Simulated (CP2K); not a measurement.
# C3H3NO (oxazole) at B3LYP/def2-SVP

What is the energy change on altering one bond length of C3H3NO (oxazole) at B3LYP/def2-SVP? 

The calculation is run with CP2K 2026.2.

1 further run of the same task is left out (set aside as unsound or not needed).

**Measured values to compare with.**

From NIST CCCBDB, for the gas: dipole moment 1.5 D.

The results are compared with them further down.

### 1 The molecule

C3H3NO: 8 atoms, total charge 0, spin state singlet. SMILES: `c1cocn1`. Geometry: relaxed at PBE0-D4/def2-TZVP.

Bond lengths: C1–C2 1.348 Å, C2–O3 1.358 Å, O3–C4 1.344 Å, C1–N5 1.382 Å, C4–N5 1.285 Å, C1–H6 1.078 Å, C2–H7 1.076 Å, C4–H8 1.079 Å. Some angles: C1–C2–O3 107.9°, C2–C1–N5 109.0°, C2–O3–C4 104.3°, O3–C4–N5 114.7°, C1–N5–C4 104.2°, C1–C2–H7 135.2°, O3–C2–H7 117.0°, C2–C1–H6 129.0°, N5–C1–H6 122.1°, O3–C4–H8 116.9°.

### 2 The energy at B3LYP/def2-SVP

File molecule.xyz:

```xyz
8

C     -0.061900     0.929600     0.395600
C      1.003400     0.196300     0.014100
O      0.543600    -0.991000    -0.459600
C     -0.792200    -0.904500    -0.335200
N     -1.214100     0.202900     0.162800
H     -0.086300     1.920900     0.818200
H      2.069100     0.345200     0.007300
H     -1.369200    -1.756600    -0.659100
```

File mol.inp:

```
&GLOBAL
  PROJECT mol
  RUN_TYPE ENERGY
  PRINT_LEVEL MEDIUM
&END GLOBAL
&FORCE_EVAL
  METHOD QS
  &DFT
    BASIS_SET_FILE_NAME ./def2_svp.basis
    POTENTIAL_FILE_NAME POTENTIAL
    CHARGE 0
    MULTIPLICITY 1
    &QS
      METHOD GAPW
      EPS_DEFAULT 1.0E-10
    &END QS
    &MGRID
      CUTOFF 280
      REL_CUTOFF 50
      NGRIDS 4
    &END MGRID
    # isolated system
    &POISSON
      PERIODIC NONE
      POISSON_SOLVER MULTIPOLE
    &END POISSON
    # SCF settings
    &SCF
      SCF_GUESS ATOMIC
      EPS_SCF 1.0E-07
      MAX_SCF 80
      ADDED_MOS 5
      &DIAGONALIZATION
        ALGORITHM STANDARD
      &END DIAGONALIZATION
      &MIXING
        METHOD DIRECT_P_MIXING
        ALPHA 0.4
      &END MIXING
    &END SCF
    &XC
      &XC_FUNCTIONAL
        &HYB_GGA_XC_B3LYP
        &END HYB_GGA_XC_B3LYP
      &END XC_FUNCTIONAL
      # exact exchange
      &HF
        FRACTION 0.2
        &SCREENING
          EPS_SCHWARZ 1.0E-10
          SCREEN_ON_INITIAL_P F
        &END SCREENING
        &INTERACTION_POTENTIAL
          POTENTIAL_TYPE COULOMB
        &END INTERACTION_POTENTIAL
        &MEMORY
          MAX_MEMORY 1050
        &END MEMORY
      &END HF
    &END XC
    &PRINT
      &MOMENTS
        PERIODIC F
        REFERENCE COM
        MAX_MOMENT 1
      &END MOMENTS
      &MO ON
        ENERGIES T
        OCCUPATION_NUMBERS T
        NDIGITS 6
        &EACH
          QS_SCF 0
        &END EACH
        ADD_LAST NUMERIC
      &END MO
      &LOWDIN ON
      &END LOWDIN
      &HIRSHFELD OFF
      &END HIRSHFELD
      &MO_MOLDEN ON
        NDIGITS 8
      &END MO_MOLDEN
    &END PRINT
  &END DFT
  # atoms, cell and kinds
  &SUBSYS
    &CELL
      ABC [angstrom] 10.4 10.7 8.5
      PERIODIC NONE
    &END CELL
    &TOPOLOGY
      COORD_FILE_NAME molecule.xyz
      COORD_FILE_FORMAT XYZ
      &CENTER_COORDINATES
      &END CENTER_COORDINATES
    &END TOPOLOGY
    &KIND C
      BASIS_SET def2-SVP
      POTENTIAL ALL
      LEBEDEV_GRID 194
      RADIAL_GRID 100
    &END KIND
    &KIND O
      BASIS_SET def2-SVP
      POTENTIAL ALL
      LEBEDEV_GRID 194
      RADIAL_GRID 100
    &END KIND
    &KIND N
      BASIS_SET def2-SVP
      POTENTIAL ALL
      LEBEDEV_GRID 194
      RADIAL_GRID 100
    &END KIND
    &KIND H
      BASIS_SET def2-SVP
      POTENTIAL ALL
      LEBEDEV_GRID 194
      RADIAL_GRID 100
    &END KIND
  &END SUBSYS
&END FORCE_EVAL
```

Launch:

```
$ OMP_NUM_THREADS=1 cp2k.psmp -i mol.inp -o mol.out
```

The program printed:

```text
CP2K| version string:                                       CP2K version 2026.2
[...]
 GLOBAL| Method name                                                        CP2K
[...]
 GLOBAL| Run type                                                         ENERGY
[...]
 DFT| Spin restricted Kohn-Sham (RKS) calculation                            RKS
 DFT| Multiplicity                                                             1
[...]
 DFT| Charge                                                                   0
[...]
 FUNCTIONAL| HYB_GGA_XC_B3LYP:
[...]
 QS| Method:                                                                GAPW
[...]
 QS| Density cutoff [a.u.]:                                                140.0
[...]
 QS| Relative density cutoff [a.u.]:                                        25.0
[...]
                             - Atoms:                                          8
[...]
                             - Spherical basis functions:                     85
[...]
 Number of electrons:                                                         36
[...]
     1 P_Mix/Diag. 0.40E+00    3.4     0.42994463      -247.2393608539 -2.47E+02
[...]
    17 DIIS/Diag.  0.23E-06    1.2     0.00000007      -245.8885275931  2.27E-13
  *** SCF run converged in    17 steps ***
[...]
  Overlap energy of the core charge distribution:               0.00000867163271
  Self energy of the core charge distribution:               -212.27935870481494
  Core Hamiltonian energy:                                    -33.90024243154123
  Hartree energy:                                              74.60116230725143
  Exchange-correlation energy:                                -10.89598922601376
  Hartree-Fock Exchange energy:                                -6.28136555740291
[...]
                     Mulliken Population Analysis
 #  Atom  Element  Kind  Atomic population                           Net charge
       1     C        1          5.990822                              0.009178
       2     C        1          5.881420                              0.118580
       3     O        2          8.198811                             -0.198811
       4     C        1          5.844469                              0.155531
       5     N        3          7.138074                             -0.138074
       6     H        4          0.991238                              0.008762
       7     H        4          0.980230                              0.019770
       8     H        4          0.974934                              0.025066
 # Total charge                             36.000000                  0.000000
[...]
  Dipole moment [Debye]
    X=  0.1506091E+01 Y= -0.1956147E+00 Z= -0.1846250E+00  Total=      1.5299224
 ENERGY| Total FORCE_EVAL ( QS ) energy [hartree]           -245.888527593124422
[...]
```

Wall time 23 s (1 thread of Arm Neoverse V2, shared host); peak memory 0.57 GiB.

### 3 The distorted shape, same level

File job.inp:

```
&GLOBAL
 PROJECT_NAME job
 RUN_TYPE ENERGY
 PRINT_LEVEL MEDIUM
&END GLOBAL

&FORCE_EVAL
 METHOD QUICKSTEP
 &DFT
  BASIS_SET_FILE_NAME ./def2_svp.basis
  POTENTIAL_FILE_NAME POTENTIAL
  CHARGE 0
  MULTIPLICITY 1
  ! Quickstep
  &QS
   METHOD GAPW
   EPS_DEFAULT 1.0E-10
  &END QS
  &MGRID
   CUTOFF 280
   REL_CUTOFF 50
   NGRIDS 4
  &END MGRID
  &POISSON
   PERIODIC NONE
   POISSON_SOLVER MULTIPOLE
  &END POISSON
  &SCF
   SCF_GUESS ATOMIC
   EPS_SCF 1.0E-07
   MAX_SCF 150
   ADDED_MOS 5
   &DIAGONALIZATION
    ALGORITHM STANDARD
   &END DIAGONALIZATION
   &MIXING
    METHOD DIRECT_P_MIXING
    ALPHA 0.4
   &END MIXING
  &END SCF
  &XC
   &XC_FUNCTIONAL
    &HYB_GGA_XC_B3LYP
    &END HYB_GGA_XC_B3LYP
   &END XC_FUNCTIONAL
   &HF
    FRACTION 0.2
    &SCREENING
     EPS_SCHWARZ 1.0E-10
     SCREEN_ON_INITIAL_P F
    &END SCREENING
    &INTERACTION_POTENTIAL
     POTENTIAL_TYPE COULOMB
    &END INTERACTION_POTENTIAL
    &MEMORY
     MAX_MEMORY 1050
    &END MEMORY
   &END HF
  &END XC
  &PRINT
   &MOMENTS
    PERIODIC F
    REFERENCE COM
    MAX_MOMENT 1
   &END MOMENTS
   &MO ON
    ENERGIES T
    OCCUPATION_NUMBERS T
    NDIGITS 6
    &EACH
     QS_SCF 0
    &END EACH
    ADD_LAST NUMERIC
   &END MO
   &LOWDIN ON
   &END LOWDIN
   &HIRSHFELD OFF
   &END HIRSHFELD
  &END PRINT
 &END DFT
 ! structure
 &SUBSYS
  &CELL
   ABC [angstrom] 10.4 11.5 8.8
   PERIODIC NONE
  &END CELL
  &COORD
   C     -0.042380     0.136573     0.057526
   C      1.022920    -0.596727    -0.323974
   O      0.563120    -1.784027    -0.797674
   C     -0.772680    -1.697527    -0.673274
   N     -1.194580    -0.590127    -0.175274
   H     -0.086300     1.920900     0.818200
   H      2.088620    -0.447827    -0.330774
   H     -1.349680    -2.549627    -0.997174
  &END COORD
  &TOPOLOGY
   &CENTER_COORDINATES
   &END CENTER_COORDINATES
  &END TOPOLOGY
  &KIND C
   BASIS_SET def2-SVP
   POTENTIAL ALL
   LEBEDEV_GRID 194
   RADIAL_GRID 100
  &END KIND
  &KIND O
   BASIS_SET def2-SVP
   POTENTIAL ALL
   LEBEDEV_GRID 194
   RADIAL_GRID 100
  &END KIND
  &KIND N
   BASIS_SET def2-SVP
   POTENTIAL ALL
   LEBEDEV_GRID 194
   RADIAL_GRID 100
  &END KIND
  &KIND H
   BASIS_SET def2-SVP
   POTENTIAL ALL
   LEBEDEV_GRID 194
   RADIAL_GRID 100
  &END KIND
 &END SUBSYS
&END FORCE_EVAL
```

Launch:

```
$ OMP_NUM_THREADS=1 cp2k.psmp -i job.inp -o job.out
```

The program printed (excerpt; [...] marks lines left out):

```text
CP2K| version string:                                       CP2K version 2026.2
[...]
 GLOBAL| Method name                                                        CP2K
[...]
 GLOBAL| Run type                                                         ENERGY
[...]
 DFT| Spin restricted Kohn-Sham (RKS) calculation                            RKS
 DFT| Multiplicity                                                             1
[...]
 DFT| Charge                                                                   0
[...]
 FUNCTIONAL| HYB_GGA_XC_B3LYP:
[...]
 QS| Method:                                                                GAPW
[...]
 QS| Density cutoff [a.u.]:                                                140.0
[...]
 QS| Relative density cutoff [a.u.]:                                        25.0
[...]
                             - Atoms:                                          8
[...]
                             - Spherical basis functions:                     85
[...]
 Number of electrons:                                                         36
[...]
     1 P_Mix/Diag. 0.40E+00    3.4     0.42560164      -247.0253430686 -2.47E+02
[...]
    19 DIIS/Diag.  0.14E-06    1.3     0.00000006      -245.7539317828  2.27E-13
  *** SCF run converged in    19 steps ***
[...]
  Overlap energy of the core charge distribution:               0.00000747341616
  Self energy of the core charge distribution:               -212.27935870481494
  Core Hamiltonian energy:                                    -34.27851599334306
  Hartree energy:                                              74.95181241068599
  Exchange-correlation energy:                                -10.75531606983802
  Hartree-Fock Exchange energy:                                -6.23694628681623
[...]
                     Mulliken Population Analysis
 #  Atom  Element  Kind  Atomic population                           Net charge
       1     C        1          6.041863                             -0.041863
       2     C        1          5.898836                              0.101164
       3     O        2          8.195931                             -0.195931
       4     C        1          5.840981                              0.159019
[...]
  Dipole moment [Debye]
    X=  0.1368165E+01 Y= -0.7579208E+00 Z= -0.4182921E+00  Total=      1.6190394
 ENERGY| Total FORCE_EVAL ( QS ) energy [hartree]           -245.753931782753483
[...]
```

Run time: 27 s. Hardware: 1 thread of Arm Neoverse V2, shared host; peak memory 0.61 GiB.

### 4 What came out

Level: B3LYP/def2-SVP.

| quantity | value |
| --- | --- |
| first shape: total energy | -245.88853 Eh |
| first shape: dipole moment | 1.53 D |
| first shape: HOMO energy | -7.11 eV |
| first shape: LUMO energy | -0.18 eV |
| first shape: HOMO–LUMO gap | 6.93 eV |
| distorted shape: total energy | -245.75393 Eh |
| distorted shape: dipole moment | 1.62 D |
| distorted shape: HOMO energy | -7.31 eV |
| distorted shape: LUMO energy | -2.48 eV |
| distorted shape: HOMO–LUMO gap | 4.83 eV |
| energy change with the C1–H6 bond stretched from 1.078 to 1.940 Å | 3.663 eV |

What this shows: With the C1–H6 bond stretched from 1.078 to 1.940 Å the energy rises by 3.66 eV (353 kJ/mol). The first shape isn't relaxed at this level, so the change isn't measured from a minimum. A restricted reference can't describe the breaking bond well at this length. Experiment gives 1.50 D for the dipole moment (NIST CCCBDB), so the computed value is 0.03 D (2.0 %) too high.
